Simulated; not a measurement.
# C₄H₇NO: one molecule under many settings

Aim: run C₄H₇NO under a spread of inputs, and see what each costs and gives.

The runs use an electronic-structure code, Gaussian basis; the settings change from run to run.

## 1. The relaxed structure

The geometry comes from an earlier relaxation with PBE0-D4 in a triple-zeta def2 set; it is a stationary point, not always the lowest conformer.

SMILES `CC1=NCCO1`, 13 atoms, charge 0, spin multiplicity 1.

Atoms are counted from 1 here; the program's logs count them from 0.

Bond lengths: C1–C2 1.480 Å, C1–H7 1.087 Å, C1–H8 1.092 Å, C1–H9 1.092 Å, C2–N3 1.265 Å, C2–O6 1.357 Å, N3–C4 1.458 Å, C4–C5 1.539 Å, C4–H10 1.093 Å, C4–H11 1.093 Å, C5–O6 1.435 Å, C5–H12 1.092 Å, C5–H13 1.092 Å. Angles: C2–C1–H7 109.6°, C2–C1–H8 110.1°, C2–C1–H9 110.1°, H7–C1–H8 109.8°, H7–C1–H9 109.8°, H8–C1–H9 107.4°, C1–C2–N3 126.6°, C1–C2–O6 114.9°, N3–C2–O6 118.5°, C2–N3–C4 106.8°, N3–C4–C5 104.8°, N3–C4–H10 109.8°, N3–C4–H11 109.9°, C5–C4–H10 112.6°, C5–C4–H11 112.6°, H10–C4–H11 107.2°, C4–C5–O6 103.8°, C4–C5–H12 113.5° and more.

## 2. B2PLYP/6-31G*

Set apart from the defaults: density fitting with def2-universal-jkfit, a grid of angular degree 23, high accuracy, the search for lower states set to light.

File in.yaml:

```yaml
crystal:
  periodic: [false, false, false]
  atoms:
    - {symbol: C, position_ang: [-1.358359, -0.818924, 1.440142]}
    - {symbol: C, position_ang: [-0.376231, -0.346996, 0.438391]}
    - {symbol: N, position_ang: [0.521226, -1.040097, -0.121270]}
    - {symbol: C, position_ang: [1.241421, -0.148151, -1.021349]}
    - {symbol: C, position_ang: [0.544091, 1.214511, -0.863785]}
    - {symbol: O, position_ang: [-0.477370, 0.966039, 0.112767]}
    - {symbol: H, position_ang: [-1.205517, -1.878267, 1.630580]}
    - {symbol: H, position_ang: [-2.374797, -0.650491, 1.077600]}
    - {symbol: H, position_ang: [-1.245303, -0.256294, 2.369570]}
    - {symbol: H, position_ang: [2.298010, -0.113243, -0.742200]}
    - {symbol: H, position_ang: [1.189783, -0.529701, -2.044490]}
    - {symbol: H, position_ang: [0.064216, 1.566991, -1.778925]}
    - {symbol: H, position_ang: [1.199230, 1.999822, -0.482231]}
basis:
  gaussian: {orbitals: "6-31G*", fitting: {mean_field: def2-universal-jkfit}, final_grid: {core_spheres: 8, valence_spheres: 7, degree: 23}}
hamiltonian: {xc: {name: B2PLYP}}
accuracy: high
scf: {lower_state_search: light}
```

Started as:

```bash
$ dft run in.yaml --threads 4 --pin off --events-out ev --progress --plain --max-ram 10444MiB
```

Log:

```text
Functional definition: B2PLYP
  name "B2PLYP"
  cite "Grimme, J. Chem. Phys. 124, 034108 (2006) doi:10.1063/1.2148954"
  cite "Becke, Phys. Rev. A 38, 3098 (1988) doi:10.1103/PhysRevA.38.3098"
  cite "Lee, Yang & Parr, Phys. Rev. B 37, 785 (1988) doi:10.1103/PhysRevB.37.785"
  parameter a = 0.53
  parameter c = 0.27
  exchange = (1 - a)*b88_x + a*exact_x
  correlation = (1 - c)*lyp_c + c*(mp2_os + mp2_ss)
580 factors; integrals over basis functions are off by at most 5.1e-2 eV
mean field evaluation 1: about -7778.8027 eV, gradient 4.3e1 eV
mean field evaluation 2: about -7778.8021 eV, gradient 4.3e1 eV
mean field evaluation 4: about -7782.6403 eV, gradient 7.5e0 eV
mean field evaluation 8: about -7782.7610 eV, gradient 5.2e-2 eV
mean field evaluation 16: about -7782.7611 eV, gradient 1.3e-5 eV
mean field -7782.76107907 eV, -286.0111943107 hartree, gradient 5.6e-8 eV, S^2 0.000000; 0 other end points of the search recorded, 0 dependent functions left out
6 core orbitals not correlated: weight in the atoms' cores, before any rotation towards them, 1.000 or more for the frozen orbitals, at most 0.000 for the correlated occupied ones
reference -7782.76111983 eV, -286.0111958089 hartree; 17, 17 occupied and 81, 81 virtual orbitals, 580 factors
second order -28.31229706 eV of doubles, -0.00000000 eV of singles
Total energy: -7790.40544004 eV, -286.2921193950 hartree
```

Wall time 0.85 s (4 threads of Arm Neoverse V1, shared host).

## 3. B2PLYP/cc-pVDZ

Set apart from the defaults: charge +1, multiplicity 2, density fitting with cc-pVTZ-jkfit, high accuracy.

in.yaml, as its differences from that of step 2:

```diff
@@ -17,5 +17,7 @@
 basis:
-  gaussian: {orbitals: "6-31G*", fitting: {mean_field: def2-universal-jkfit}, final_grid: {core_spheres: 8, valence_spheres: 7, degree: 23}}
+  gaussian: {orbitals: cc-pVDZ, fitting: {mean_field: cc-pVTZ-jkfit}}
+total_charge: 1
+magnetization: {spin_polarized: true, initial_magnetization: 1}
 hamiltonian: {xc: {name: B2PLYP}}
 accuracy: high
-scf: {lower_state_search: light}
+output: {forces: true}
```

The command is unchanged.

Log (excerpt; [...] marks lines left out):

```text
Functional definition: B2PLYP
  name "B2PLYP"
  cite "Grimme, J. Chem. Phys. 124, 034108 (2006) doi:10.1063/1.2148954"
  cite "Becke, Phys. Rev. A 38, 3098 (1988) doi:10.1103/PhysRevA.38.3098"
  cite "Lee, Yang & Parr, Phys. Rev. B 37, 785 (1988) doi:10.1103/PhysRevB.37.785"
[...]
684 factors; integrals over basis functions are off by at most 8.7e-2 eV
[...]
mean field -7774.36439310 eV, -285.7026217929 hartree, gradient 7.3e-8 eV, S^2 0.782471; 2 other end points of the search recorded, 0 dependent functions left out
6 core orbitals not correlated: weight in the atoms' cores, before any rotation towards them, 1.000 or more for the frozen orbitals, at most 0.000 for the correlated occupied ones
reference -7774.36442033 eV, -285.7026227936 hartree; 17, 16 occupied and 96, 97 virtual orbitals, 684 factors
second order -28.70190821 eV of doubles, -0.00000000 eV of singles
[...]
Atom 3 at     1.241421    -0.148151    -1.021349 Å, force    -1.026893     0.428367     0.690829 eV/Å
Atom 4 at     0.544091     1.214511    -0.863785 Å, force     0.602636    -0.376767    -0.345878 eV/Å
Atom 5 at    -0.477370     0.966039     0.112767 Å, force     0.565332    -1.217249    -0.134914 eV/Å
Atom 6 at    -1.205517    -1.878267     1.630580 Å, force     0.041827    -0.282114     0.051406 eV/Å
Atom 7 at    -2.374797    -0.650491     1.077600 Å, force    -0.271234     0.099099    -0.128270 eV/Å
Atom 8 at    -1.245303    -0.256294     2.369570 Å, force     0.044708     0.209039     0.234925 eV/Å
Atom 9 at     2.298010    -0.113243    -0.742200 Å, force     0.514557    -0.225519     0.073970 eV/Å
Atom 10 at     1.189783    -0.529701    -2.044490 Å, force     0.113678    -0.386272    -0.397537 eV/Å
Atom 11 at     0.064216     1.566991    -1.778925 Å, force    -0.271384     0.215186    -0.215377 eV/Å
Atom 12 at     1.199230     1.999822    -0.482231 Å, force     0.077070     0.355060     0.187525 eV/Å
Dipole moment:     0.183644     0.249902    -0.237963 e Å
```

It took 21 s on 4 threads of Arm Neoverse V1, shared host.

Largest force 5.595 eV/Å, ⟨S²⟩ 0.782.

## 4. r2SCANh/6-31G*

Set apart from the defaults: atoms shaken by 0.15 Å.

File in.yaml:

```yaml
crystal:
  periodic: [false, false, false]
  atoms:
    - {symbol: C, position_ang: [-1.234142, -0.733687, 1.286821]}
    - {symbol: C, position_ang: [-0.466502, -0.387645, 0.606960]}
    - {symbol: N, position_ang: [0.621380, -0.878750, -0.220642]}
    - {symbol: C, position_ang: [1.573626, -0.111623, -0.967779]}
    - {symbol: C, position_ang: [0.436200, 1.139633, -0.845432]}
    - {symbol: O, position_ang: [-0.461379, 0.940478, 0.254190]}
    - {symbol: H, position_ang: [-1.359798, -1.961801, 1.650912]}
    - {symbol: H, position_ang: [-2.326740, -0.893855, 0.992353]}
    - {symbol: H, position_ang: [-1.348857, -0.026231, 2.215102]}
    - {symbol: H, position_ang: [2.106853, -0.024972, -0.880655]}
    - {symbol: H, position_ang: [1.444395, -0.330668, -1.928905]}
    - {symbol: H, position_ang: [0.136508, 1.579848, -1.725038]}
    - {symbol: H, position_ang: [0.914669, 1.713922, -0.618325]}
basis:
  gaussian: {orbitals: "6-31G*"}
hamiltonian: {xc: {name: r2SCANh}}
```

Launched as before.

Log (excerpt; [...] marks lines left out):

```text
Functional definition: r2SCANh
  name "r2SCANh"
  cite "Bursch, Neugebauer, Ehlert & Grimme, J. Chem. Phys. 156, 134105 (2022) doi:10.1063/5.0086040"
  cite "Furness, Kaplan, Ning, Perdew & Sun, J. Phys. Chem. Lett. 11, 8208 (2020) doi:10.1021/acs.jpclett.0c02405"
  cite "Furness, Kaplan, Ning, Perdew & Sun, J. Phys. Chem. Lett. 11, 9248 (2020) doi:10.1021/acs.jpclett.0c03077"
  parent r2scan
[...]
1283 factors; their error is unknown
[...]
mean field -7761.43952923 eV, -285.2276418065 hartree, gradient 1.5e-5 eV, S^2 0.000000; 0 other end points of the search recorded, 0 dependent functions left out
reference -7761.43953564 eV, -285.2276420421 hartree; 23, 23 occupied and 81, 81 virtual orbitals, 1283 factors
Total energy: -7761.43953564 eV, -285.2276420421 hartree
```

Run time: 1.9 s. Hardware: 4 threads of Arm Neoverse V1, shared host.

## 5. PBEsol/x2c-TZVPPall

This run has D4 dispersion, relativity set to scalar.

File in.yaml:

```yaml
crystal:
  periodic: [false, false, false]
  atoms:
    - {symbol: C, position_ang: [-1.358359, -0.818924, 1.440142]}
    - {symbol: C, position_ang: [-0.376231, -0.346996, 0.438391]}
    - {symbol: N, position_ang: [0.521226, -1.040097, -0.121270]}
    - {symbol: C, position_ang: [1.241421, -0.148151, -1.021349]}
    - {symbol: C, position_ang: [0.544091, 1.214511, -0.863785]}
    - {symbol: O, position_ang: [-0.477370, 0.966039, 0.112767]}
    - {symbol: H, position_ang: [-1.205517, -1.878267, 1.630580]}
    - {symbol: H, position_ang: [-2.374797, -0.650491, 1.077600]}
    - {symbol: H, position_ang: [-1.245303, -0.256294, 2.369570]}
    - {symbol: H, position_ang: [2.298010, -0.113243, -0.742200]}
    - {symbol: H, position_ang: [1.189783, -0.529701, -2.044490]}
    - {symbol: H, position_ang: [0.064216, 1.566991, -1.778925]}
    - {symbol: H, position_ang: [1.199230, 1.999822, -0.482231]}
basis:
  gaussian: {orbitals: x2c-TZVPPall}
hamiltonian: {xc: {name: PBEsol}, dispersion: d4, pseudopotentials: {relativity: scalar}}
output: {forces: true}
```

Same command.

Log (excerpt; [...] marks lines left out):

```text
Functional definition: PBEsol
  name "PBEsol"
  cite "Perdew et al., Phys. Rev. Lett. 100, 136406 (2008) doi:10.1103/PhysRevLett.100.136406"
  cite "Perdew, Burke & Ernzerhof, Phys. Rev. Lett. 77, 3865 (1996) doi:10.1103/PhysRevLett.77.3865"
  parent pbesol
[...]
1439 factors; their error is unknown
[...]
mean field -7765.62161564 eV, -285.3813306474 hartree, gradient 1.1e-5 eV, S^2 0.000000; 0 other end points of the search recorded, 0 dependent functions left out
[...]
reference -7765.62166045 eV, -285.3813322940 hartree; 23, 23 occupied and 261, 261 virtual orbitals, 1439 factors
Total energy: -7765.70637811 eV, -285.3844456105 hartree
Relativity: scalar
Atom 0 at    -1.358359    -0.818924     1.440142 Å, force     0.177561     0.106612    -0.186746 eV/Å
Atom 1 at    -0.376231    -0.346996     0.438391 Å, force    -0.432490     0.016612     0.368063 eV/Å
[...]
Atom 3 at     1.241421    -0.148151    -1.021349 Å, force    -0.165159     0.066871     0.118493 eV/Å
Atom 4 at     0.544091     1.214511    -0.863785 Å, force     0.088856    -0.185832    -0.015346 eV/Å
Atom 5 at    -0.477370     0.966039     0.112767 Å, force    -0.293028     0.397889     0.132352 eV/Å
Atom 6 at    -1.205517    -1.878267     1.630580 Å, force     0.048044    -0.301262     0.050917 eV/Å
Atom 7 at    -2.374797    -0.650491     1.077600 Å, force    -0.294775     0.045579    -0.083958 eV/Å
Atom 8 at    -1.245303    -0.256294     2.369570 Å, force     0.012516     0.153704     0.268472 eV/Å
Atom 9 at     2.298010    -0.113243    -0.742200 Å, force     0.320418    -0.006256     0.074187 eV/Å
Atom 10 at     1.189783    -0.529701    -2.044490 Å, force    -0.001061    -0.126541    -0.303284 eV/Å
Atom 11 at     0.064216     1.566991    -1.778925 Å, force    -0.149209     0.119999    -0.281887 eV/Å
Atom 12 at     1.199230     1.999822    -0.482231 Å, force     0.197844     0.251967     0.114897 eV/Å
Dipole moment:    -0.019525     0.263140    -0.066548 e Å
```

It took 3.1 s on 4 threads of Arm Neoverse V1, shared host.

Largest force 0.773 eV/Å, dipole 1.31 D.

## 6. wB97X/x2c-TZVPPall

in.yaml, as its differences from that of step 5:

```diff
@@ -18,3 +18,3 @@
   gaussian: {orbitals: x2c-TZVPPall}
-hamiltonian: {xc: {name: PBEsol}, dispersion: d4, pseudopotentials: {relativity: scalar}}
+hamiltonian: {xc: {name: wB97X}}
 output: {forces: true}
```

Same command.

Log (excerpt; [...] marks lines left out):

```text
Functional definition: wB97X
  name "wB97X"
  cite "Chai & Head-Gordon, J. Chem. Phys. 128, 084106 (2008) doi:10.1063/1.2834918"
  cite "Becke, J. Chem. Phys. 107, 8554 (1997) doi:10.1063/1.475007"
[...]
  # The coefficients of nought are those of the uniform gas.
[...]
      + exact_x_lr(omega)
[...]
      + integral(e_c_pw_opposite_spin*poly(b97_u_opposite, 1, cos1, cos2, cos3, cos4))
1439 factors; their error is unknown
360 factors; integrals over basis functions are off by at most 9.3e-6 eV
[...]
mean field -7803.86824366 eV, -286.7868683027 hartree, gradient 6.9e-5 eV, S^2 0.000000; 0 other end points of the search recorded, 0 dependent functions left out
[...]
reference -7803.86820879 eV, -286.7868670212 hartree; 23, 23 occupied and 261, 261 virtual orbitals, 1439 factors
Total energy: -7803.86820879 eV, -286.7868670212 hartree
Relativity: scalar
[...]
Atom 3 at     1.241421    -0.148151    -1.021349 Å, force     0.183476     0.004721    -0.156917 eV/Å
Atom 4 at     0.544091     1.214511    -0.863785 Å, force     0.048615     0.153843    -0.094068 eV/Å
Atom 5 at    -0.477370     0.966039     0.112767 Å, force    -0.004729    -0.002717     0.006755 eV/Å
Atom 6 at    -1.205517    -1.878267     1.630580 Å, force    -0.009237     0.049393    -0.006788 eV/Å
Atom 7 at    -2.374797    -0.650491     1.077600 Å, force     0.071121    -0.016113     0.014705 eV/Å
Atom 8 at    -1.245303    -0.256294     2.369570 Å, force     0.002057    -0.038864    -0.063955 eV/Å
Atom 9 at     2.298010    -0.113243    -0.742200 Å, force    -0.080793     0.005500    -0.012091 eV/Å
Atom 10 at     1.189783    -0.529701    -2.044490 Å, force    -0.007739     0.032583     0.073914 eV/Å
Atom 11 at     0.064216     1.566991    -1.778925 Å, force     0.029687    -0.026009     0.055033 eV/Å
Atom 12 at     1.199230     1.999822    -0.482231 Å, force    -0.037261    -0.051729    -0.021582 eV/Å
Dipole moment:    -0.012764     0.275979    -0.076697 e Å
```

Run time: 11 s. Hardware: 4 threads of Arm Neoverse V1, shared host; peak memory 1 GiB.

Largest force 0.241 eV/Å, dipole 1.38 D.

(Part 1 of 2 ends here.)
